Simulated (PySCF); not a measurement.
**piperazine (C₄H₁₀N₂): geometry, electronic excitations**

Aim: predict the electronic excitations of piperazine (C₄H₁₀N₂) (`C1CNCCN1`).

The runs use PySCF 2.14.0, with density-fitted response routines of our own; the level of theory stands in each step. All values are computed, except where a source is named. Atoms count from 0, in the outputs and in this text.

### Step 1. The starting structure

16 atoms, charge 0, multiplicity 1; geometry from: MMFF94s.

Bonds of the start (Å): C0–C1 1.54, C1–N2 1.47, N2–C3 1.47, C3–C4 1.54, C4–N5 1.47, N5–C0 1.47, C0–H6 1.10, C0–H7 1.10, C1–H8 1.10, C1–H9 1.10, N2–H10 1.02, C3–H11 1.10, C3–H12 1.10, C4–H13 1.10, C4–H14 1.10, N5–H15 1.02.

### Step 2. Optimising the geometry at PBE0-D3(BJ)/def2-SVP

What the job is given:

```
{"job": {"xc": "PBE0", "basis": "def2-SVP", "d3": "d3bj", "grid": 1, "kind": "geom"}, "charge": 0, "multiplicity": 1}
C      1.426897     0.053016     0.061112
C      0.640687    -1.275646     0.069466
N     -0.658280    -1.179371    -0.619510
C     -1.426896    -0.053014    -0.061108
C     -0.640685     1.275646    -0.069471
N      0.658275     1.179370     0.619513
H      1.731749     0.298749    -0.963711
H      2.347309    -0.067106     0.643114
H      0.475927    -1.604224     1.103134
H      1.239409    -2.053838    -0.416599
H     -0.473536    -0.971868    -1.601911
H     -2.347310     0.067107    -0.643103
H     -1.731743    -0.298744     0.963718
H     -0.475918     1.604218    -1.103142
H     -1.239409     2.053842     0.416584
H      0.473524     0.971862     1.601913
```

**Question.** This job is followed by: TDDFT PBE0/aug-cc-pVDZ, vertical, gas phase, core orbitals frozen in the response; TDDFT PBE0/6-31+G*, vertical, gas phase, core orbitals frozen in the response. What will the session give for the following? point group; rotational constants (main isotopes); lowest singlet (PBE0/aug-cc-pVDZ); brightest single state of those computed; lowest triplet; range of the lowest singlet.

As calculated:

```
                                quantity                        value
                             point group                          C2h
    rotational constants (main isotopes)         4.73, 4.55, 2.64 GHz
       lowest singlet (PBE0/aug-cc-pVDZ)  4.63 eV (268 nm), f = 0.000
brightest single state of those computed  state 9, 6.49 eV, f = 0.060
                          lowest triplet                      4.51 eV
             range of the lowest singlet              4.63 to 4.99 eV
```

What this shows: Relaxing lowered the energy by 0.077 eV in 6 steps; the close pair that moved most is N2–C3, from 1.474 to 1.452 Å. The first singlet state (HOMO→LUMO 0.97) lies at 4.63 eV and is dark; of the 10 states computed, the strongest absorption comes from state 9 at 6.49 eV. The lowest triplet lies 0.12 eV below the lowest singlet (triplets in Tamm-Dancoff, singlets in full TDDFT). States above −ε(HOMO) lie where TDDFT describes them poorly and they hang on the basis; the brightest is among them. The dipole moment, 0.00 D, compares with 1.47 D measured; this conformer has none by symmetry, and the measured value comes from others. The lowest singlet runs from 4.63 eV (PBE0/aug-cc-pVDZ) to 4.99 eV (PBE0/6-31+G*), while the orbital gap spans 5.62 to 6.11 eV. The lowest state need not be the same one in every run.

**Sources of the measured values.**

From Muller, Mokrushina, Arlt, J. Chem. Eng. Data 57 (2012) 1231, supporting information: dipole moment (phase not stated) 1.47 D.

Wall-clock times with 16 atoms in the input: TDDFT PBE0/6-31+G*, 20 s; TDDFT PBE0/aug-cc-pVDZ, 42 s; PBE0-D3(BJ)/def2-SVP geometry optimisation, 61 s. They ran on one thread (processor not recorded). Each time covers all that its run computed.
